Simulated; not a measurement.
**AlBH (quartet): one geometry, many settings**

Aim: run AlBH (quartet) at one geometry under a spread of methods and options, and see what each costs and gives.

Program: an electronic-structure code, Gaussian basis. Level of theory: the settings change from run to run. These are calculated values, not measurements.

20 further runs of the same task are left out: 8 that didn't finish, 12 set aside as unsound or not needed.

### 1 The geometry

The geometry is a PBE0/def2-TZVP stationary point (not a proven minimum).

3 atoms, charge 0, spin multiplicity 4.

Atoms are counted from 1 here; the program's logs count them from 0.

Bond lengths: B1–Al2 1.937 Å, Al2–H3 1.577 Å. Angles: B1–Al2–H3 180.0°.

### 2 MRCISD+Q(relaxed)(9,6)/6-31G

in.yaml

```yaml
crystal:
  periodic: [false, false, false]
  atoms:
    - {symbol: B, position_ang: [0.000000, 0.000000, 1.817000]}
    - {symbol: Al, position_ang: [0.000000, 0.000000, -0.120000]}
    - {symbol: H, position_ang: [0.000000, 0.000000, -1.697000]}
basis:
  gaussian: {orbitals: 6-31G}
magnetization: {spin_polarized: false, initial_magnetization: 3}
correlation: {method: fic_mrcisd_q_relaxed, electrons: all, active_space: {window: {electrons: 9, orbitals: 6}}}
```

On the command line:

```bash
> dft run in.yaml --threads 1 --pin off --events-out ev --progress --plain --max-ram 2393MiB
```

What it wrote (excerpt; [...] marks lines left out):

```text
Functional definition: HF
  name "HF"
  cite "Fock, Z. Phys. 61, 126 (1930) doi:10.1007/BF01340294"
  parent pbe
[...]
296 factors; integrals over basis functions are off by at most 1.3e-4 eV
[...]
mean field -7265.14913010 eV, -266.9893060364 hartree, gradient 2.7e-6 eV, S^2 3.750000; 4 other end points of the search recorded, 0 dependent functions left out
reference -7265.14913010 eV, -266.9893060364 hartree; 11, 8 occupied and 13, 16 virtual orbitals, 296 factors
state -7265.14941964 eV, -266.9893166768 hartree
contracted CI cycle   1: correlation -0.00000000 eV, -0.0000000000 hartree, residual 9.97e0 eV
contracted CI cycle   2: correlation -1.83106575 eV, -0.0672904251 hartree, residual 5.67e0 eV
contracted CI cycle   3: correlation -2.09807314 eV, -0.0771027657 hartree, residual 2.32e0 eV
contracted CI cycle   4: correlation -2.16828003 eV, -0.0796828215 hartree, residual 1.31e0 eV
contracted CI cycle   5: correlation -2.18858231 eV, -0.0804289164 hartree, residual 7.54e-1 eV
contracted CI cycle   6: correlation -2.19547652 eV, -0.0806822741 hartree, residual 4.29e-1 eV
contracted CI cycle   7: correlation -2.19773553 eV, -0.0807652912 hartree, residual 2.16e-1 eV
contracted CI cycle   8: correlation -2.19839281 eV, -0.0807894457 hartree, residual 1.34e-1 eV
contracted CI cycle   9: correlation -2.19857108 eV, -0.0807959970 hartree, residual 6.64e-2 eV
contracted CI cycle  10: correlation -2.19862465 eV, -0.0807979656 hartree, residual 4.37e-2 eV
contracted CI cycle  11: correlation -2.19864574 eV, -0.0807987405 hartree, residual 2.55e-2 eV
contracted CI cycle  12: correlation -2.19865301 eV, -0.0807990078 hartree, residual 1.44e-2 eV
contracted CI cycle  13: correlation -2.19865518 eV, -0.0807990876 hartree, residual 8.51e-3 eV
contracted CI cycle  14: correlation -2.19865596 eV, -0.0807991164 hartree, residual 4.94e-3 eV
contracted CI cycle  15: correlation -2.19865620 eV, -0.0807991250 hartree, residual 2.60e-3 eV
contracted CI cycle  16: correlation -2.19865627 eV, -0.0807991275 hartree, residual 1.48e-3 eV
state -7265.14941964 eV, -266.9893166768 hartree; corrected -7267.53432573 eV, -267.0769603588 hartree
WARN: 3 active orbitals are nearly empty or full. The corrections depend on them more than the energy does, and are more stable in an active space without them
Total energy: -7267.53432573 eV, -267.0769603588 hartree
```

It took 2.8 s on 1 thread of Arm Neoverse N1, shared host.

From the report: 8 determinants; active occupations 2.00, 2.00, 2.00, 1.00, 1.00, 1.00. The report marks this result as in doubt.

### 3 MRCISD+Q(5,4)/6-31G

Edit in.yaml of step 2 so:

```diff
@@ -9,2 +9,2 @@
 magnetization: {spin_polarized: false, initial_magnetization: 3}
-correlation: {method: fic_mrcisd_q_relaxed, electrons: all, active_space: {window: {electrons: 9, orbitals: 6}}}
+correlation: {method: fic_mrcisd_q, electrons: outside_noble_gas, active_space: {window: {electrons: 5, orbitals: 4}}}
```

Same command.

What it wrote (excerpt; [...] marks lines left out):

```text
Functional definition: HF
  name "HF"
  cite "Fock, Z. Phys. 61, 126 (1930) doi:10.1007/BF01340294"
  parent pbe
[...]
296 factors; integrals over basis functions are off by at most 1.3e-4 eV
[...]
mean field -7265.14913010 eV, -266.9893060364 hartree, gradient 2.7e-6 eV, S^2 3.750000; 4 other end points of the search recorded, 0 dependent functions left out
reference -7265.14913010 eV, -266.9893060364 hartree; 11, 8 occupied and 13, 16 virtual orbitals, 296 factors
state -7265.14913010 eV, -266.9893060364 hartree
contracted CI cycle   1: correlation 0.00000000 eV, 0.0000000000 hartree, residual 8.40e0 eV
contracted CI cycle   2: correlation -1.95525425 eV, -0.0718542684 hartree, residual 1.60e0 eV
contracted CI cycle   3: correlation -2.06142515 eV, -0.0757559771 hartree, residual 5.79e-1 eV
contracted CI cycle   4: correlation -2.07329800 eV, -0.0761922962 hartree, residual 2.12e-1 eV
contracted CI cycle   5: correlation -2.07476610 eV, -0.0762462477 hartree, residual 8.89e-2 eV
contracted CI cycle   6: correlation -2.07499713 eV, -0.0762547380 hartree, residual 3.22e-2 eV
contracted CI cycle   7: correlation -2.07503051 eV, -0.0762559647 hartree, residual 1.29e-2 eV
contracted CI cycle   8: correlation -2.07503595 eV, -0.0762561645 hartree, residual 5.13e-3 eV
contracted CI cycle   9: correlation -2.07503683 eV, -0.0762561969 hartree, residual 2.04e-3 eV
contracted CI cycle  10: correlation -2.07503696 eV, -0.0762562016 hartree, residual 7.77e-4 eV
state -7265.14913010 eV, -266.9893060364 hartree; corrected -7267.39512169 eV, -267.0718447049 hartree
WARN: 1 active orbitals are nearly empty or full. The corrections depend on them more than the energy does, and are more stable in an active space without them
Total energy: -7267.39512169 eV, -267.0718447049 hartree
```

Wall time 1.1 s (1 thread of Arm Neoverse N1, shared host).

From the report: 2 determinants; active occupations 2.00, 1.00, 1.00, 1.00. The report marks this result as in doubt.

### 4 NEVPT2(3,4)/6-31G

Edit in.yaml of step 3 so:

```diff
@@ -9,2 +9,2 @@
 magnetization: {spin_polarized: false, initial_magnetization: 3}
-correlation: {method: fic_mrcisd_q, electrons: outside_noble_gas, active_space: {window: {electrons: 5, orbitals: 4}}}
+correlation: {method: sc_nevpt2, electrons: outside_noble_gas, active_space: {window: {electrons: 3, orbitals: 4}}}
```

Launched as before.

What it wrote (excerpt; [...] marks lines left out):

```text
Functional definition: HF
  name "HF"
  cite "Fock, Z. Phys. 61, 126 (1930) doi:10.1007/BF01340294"
  parent pbe
[...]
296 factors; integrals over basis functions are off by at most 1.3e-4 eV
[...]
mean field -7265.14913010 eV, -266.9893060364 hartree, gradient 2.7e-6 eV, S^2 3.750000; 4 other end points of the search recorded, 0 dependent functions left out
reference -7265.14913010 eV, -266.9893060364 hartree; 11, 8 occupied and 13, 16 virtual orbitals, 296 factors
state -7265.14913010 eV, -266.9893060364 hartree
state -7265.14913010 eV, -266.9893060364 hartree; corrected -7266.68367722 eV, -267.0456996027 hartree
WARN: 1 active orbitals are nearly empty or full. The corrections depend on them more than the energy does, and are more stable in an active space without them
Total energy: -7266.68367722 eV, -267.0456996027 hartree
```

Run time: 0.72 s. Hardware: 1 thread of Arm Neoverse N1, shared host.

From the report: 2 determinants; active occupations 1.00, 1.00, 1.00, 0.00. The report marks this result as in doubt.

(Part 1 of 2 ends here.)
